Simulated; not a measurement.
Here is the system:

InAs:
```
InAs
1.0
    0.00000     3.01282     3.01282
    3.01282     0.00000     3.01282
    3.01282     3.01282     0.00000
In As
1 1
Cartesian
  1.50641   1.50641   1.50641
  0.00000   0.00000   0.00000
```

This is the LDA-relaxed structure.

**Question.** All from the unnamed program at the LDA level (PAW), unless another level is named. Predict the highest zone-centre frequency.

**Answer.** 215 cm⁻¹.

**Question.** And the Young's modulus?

**Answer.** 73.3 GPa.

Space group F-43m (zinc blende). The LDA relaxation kept the symmetry of its start; of distortions, only those at the zone centre were tested. The measured gap is 0.44 eV (E0, Γ; static lattice; as given in arXiv:2302.06325), which this level misses. As this level gives no gap, phonon frequencies hold no LO–TO term and depend on the k-mesh and smearing (Fermi–Dirac, 0.1 eV here).

Potentials: the earlier of the program's two PAW sets. The files were generated under PBE; for other functionals the program regenerates the frozen cores, and for LDA and PBEsol the local potential too.
